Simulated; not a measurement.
# CH5BSi: trial inputs and their diagnosis

Aim: try 3 inputs for CH5BSi as typed, read how each ends, and find what has to change.

Computed with an electronic-structure code, Gaussian basis. Level: the settings change from run to run.

## Step 1: The geometry

An earlier PBE0-D4 in a triple-zeta def2 set relaxation fixed the geometry.

SMILES `B1C[SiH2]1`, 8 atoms, charge 0, spin multiplicity 1.

Atoms are counted from 1 here; the program's logs count them from 0.

Bond lengths: B1–C2 1.486 Å, B1–Si3 1.903 Å, B1–H4 1.187 Å, C2–Si3 2.033 Å, C2–H5 1.093 Å, C2–H6 1.089 Å, Si3–H7 1.480 Å, Si3–H8 1.487 Å. Angles: C2–B1–Si3 72.5°, C2–B1–H4 132.1°, Si3–B1–H4 138.7°, B1–C2–Si3 63.3°, B1–C2–H5 124.0°, B1–C2–H6 123.2°, Si3–C2–H5 86.3°, Si3–C2–H6 139.0°, H5–C2–H6 110.8°, B1–Si3–C2 44.2°, B1–Si3–H7 126.1°, B1–Si3–H8 123.4°, C2–Si3–H7 102.1°, C2–Si3–H8 125.0°, H7–Si3–H8 110.5°.

As a file:

```mol
CH5BSi
  3D, bonds by distance, orders not assigned

  8  8  0  0  0  0  0  0  0  0999 V2000
   -0.9985    0.2526   -0.5554 B   0  0
   -0.0309    0.8788    0.3826 C   0  0
    0.3098   -1.0600   -0.1236 Si  0  0
   -1.5607    0.6699   -1.5138 H   0  0
    0.1105    0.5590    1.4181 H   0  0
    0.4087    1.8608    0.2175 H   0  0
    0.5026   -1.6961    1.1985 H   0  0
    1.3508   -1.5222   -1.0797 H   0  0
  1  2  8  0
  2  3  8  0
  1  4  8  0
  2  5  8  0
  2  6  8  0
  3  7  8  0
  3  8  8  0
  1  3  8  0
M  END
```

## Step 2: Try 1

in.yaml

```yaml
crystal:
  periodic: [false, false, false]
  atoms:
    - {symbol: B, position_ang: [-0.998469, 0.252625, -0.555360]}
    - {symbol: C, position_ang: [-0.030914, 0.878802, 0.382583]}
    - {symbol: Si, position_ang: [0.309829, -1.060048, -0.123600]}
    - {symbol: H, position_ang: [-1.560728, 0.669895, -1.513811]}
    - {symbol: H, position_ang: [0.110452, 0.559016, 1.418071]}
    - {symbol: H, position_ang: [0.408692, 1.860825, 0.217550]}
    - {symbol: H, position_ang: [0.502555, -1.696138, 1.198502]}
    - {symbol: H, position_ang: [1.350784, -1.522176, -1.079734]}
basis:
  gaussian: {orbitals: aug-cc-pVTZ, point_charges: [{charge: -1.00, position_ang: [5.765, 0.796, -0.148]}]}
hamiltonian: {xc: {name: HF}}
correlation: {method: mp2, frozen_orbitals: {B: 9}}
output: {forces: true}
```

Run with:

```
$ dft run in.yaml --threads 2 --pin off --events-out ev --progress --plain --max-ram 4352MiB
```

Log:

```text
Functional definition: HF
  name "HF"
  cite "Fock, Z. Phys. 61, 126 (1930) doi:10.1007/BF01340294"
  parent pbe
  exchange = exact_x
  correlation = 0
Error: "frozen_orbitals" has no count for C
```

Wall time 0.05 s (2 threads of Arm Neoverse V2, shared host).

Diagnosis: Refused before any calculation. Frozen orbitals are typed for one element alone, and the program wants a count for each. Cure: leave frozen_orbitals out, or give every element a count that its core really has, and remove the point charge.

## Step 3: Try 2

in.yaml

```yaml
crystal:
  periodic: [false, false, false]
  atoms:
    - {symbol: B, position_ang: [-0.998469, 0.252625, -0.555360]}
    - {symbol: C, position_ang: [-0.030914, 0.878802, 0.382583]}
    - {symbol: Si, position_ang: [0.309829, -1.060048, -0.123600]}
    - {symbol: H, position_ang: [-1.560728, 0.669895, -1.513811]}
    - {symbol: H, position_ang: [0.110452, 0.559016, 1.418071]}
    - {symbol: H, position_ang: [0.408692, 1.860825, 0.217550]}
    - {symbol: H, position_ang: [0.502555, -1.696138, 1.198502]}
    - {symbol: H, position_ang: [1.350784, -1.522176, -1.079734]}
basis:
  gaussian: {orbitals: cc-pVDZ, fitting: {mean_field: cc-pVTZ-jkfit}, point_charges: [{charge: 1.00, position_ang: [4.948, 0.127, -0.954]}]}
total_charge: 4
magnetization: {spin_polarized: true, initial_magnetization: 0}
hamiltonian: {xc: {name: PBE-QIDH}}
scf: {lower_state_search: off}
```

Launched as before.

Log:

```text
Functional definition: PBE-QIDH
  name "PBE-QIDH"
  cite "Brémond, Sancho-García, Pérez-Jiménez & Adamo, J. Chem. Phys. 141, 031101 (2014) doi:10.1063/1.4890314"
  cite "Perdew, Burke & Ernzerhof, Phys. Rev. Lett. 77, 3865 (1996) doi:10.1103/PhysRevLett.77.3865"
  parameter a = 3^(-1/3)
  parameter c = 1/3
  exchange = (1 - a)*pbe_x + a*exact_x
  correlation = (1 - c)*pbe_c + c*(mp2_os + mp2_ss)
these checks for a lower state are left out or cut short: stability, starts, cluster_reference, orbital_swaps, neighbouring_geometries, increment
429 factors; integrals over basis functions are off by at most 4.3e-2 eV
mean field evaluation 1: about -9532.4534 eV, gradient 6.9e1 eV
mean field evaluation 2: about -9532.4530 eV, gradient 6.9e1 eV
mean field evaluation 4: about -9554.9394 eV, gradient 2.7e1 eV
mean field evaluation 8: about -9564.4105 eV, gradient 7.1e-1 eV
mean field evaluation 16: about -9564.4780 eV, gradient 4.0e-2 eV
mean field -9564.47840498 eV, -351.4880983466 hartree, gradient 4.7e-6 eV, S^2 0.000000; 0 other end points of the search recorded, 0 dependent functions left out
7 core orbitals not correlated: weight in the atoms' cores, before any rotation towards them, 1.000 or more for the frozen orbitals, at most 0.000 for the correlated occupied ones
reference -9564.47841430 eV, -351.4880986892 hartree; 6, 6 occupied and 58, 58 virtual orbitals, 429 factors
second order -7.81392660 eV of doubles, -0.00000000 eV of singles
Total energy: -9567.08305650 eV, -351.5838175246 hartree
Checks for a lower state left out: stability, starts, cluster_reference, orbital_swaps, neighbouring_geometries, increment
```

It took 1.1 s on 2 threads of Arm Neoverse V2, shared host.

What is wrong: It ended without an error, which proves nothing about the input. The charge is far from anything that the molecule holds. It asks for charge +4; the species has 0. Its energy belongs to another ion. To mend it, type the charge that the molecule really has, and remove the point charge.

## Step 4: Try 3

in.yaml

```yaml
crystal:
  periodic: [true, true, true]
  atoms:
    - {symbol: B, position_ang: [-0.998469, 0.252625, -0.555360]}
    - {symbol: C, position_ang: [-0.030914, 0.878802, 0.382583]}
    - {symbol: Si, position_ang: [0.309829, -1.060048, -0.123600]}
    - {symbol: H, position_ang: [-1.560728, 0.669895, -1.513811]}
    - {symbol: H, position_ang: [0.110452, 0.559016, 1.418071]}
    - {symbol: H, position_ang: [0.408692, 1.860825, 0.217550]}
    - {symbol: H, position_ang: [0.502555, -1.696138, 1.198502]}
    - {symbol: H, position_ang: [1.350784, -1.522176, -1.079734]}
basis:
  gaussian: {orbitals: def2-SVPD}
hamiltonian: {xc: {name: B2PLYP}}
accuracy: high
scf: {lower_state_search: full}
```

The command is unchanged.

Log:

```text
Error: YAML parse error: error: line 2 column 3: crystal: missing field `lattice` (a structure is typed as `lattice` and `atoms`, a molecule's as `atoms` in Å alone, or read from a run's directory, `checkpoint`)
 --> <input>:2:3
  |
1 | crystal:
2 |   periodic: [true, true, true]
  |   ^ crystal: missing field `lattice` (a structure is typed as `lattice` and `atoms`, a molecule's as `atoms` in Å alone, or read from a run's directory, `checkpoint`)
3 |   atoms:
4 |     - {symbol: B, position_ang: [-0.998469, 0.252625, -0.555360]}
  |
```

Run time: 0.05 s. Hardware: 2 threads of Arm Neoverse V2, shared host.

**Diagnosis.** The program refused the input. The molecule is marked periodic without a cell. Cure: set periodic to false, or give a lattice.

## Step 5: How the tries ended

```csv
try,level,ended,cause,time
1,MP2/aug-cc-pVTZ,refused,"frozen orbitals are typed for one element alone, and the program wants a count for each",0.05 s
2,PBE-QIDH/cc-pVDZ,converged,the charge is far from anything that the molecule holds,1.1 s
3,B2PLYP/def2-SVPD,refused,the molecule is marked periodic without a cell,0.05 s
```

In words: 2 refused, 1 converged. A refusal costs next to no computing time. The dangerous case is the input that converges on a wrong geometry, charge, spin, basis or grid: often only a look at the input shows it.
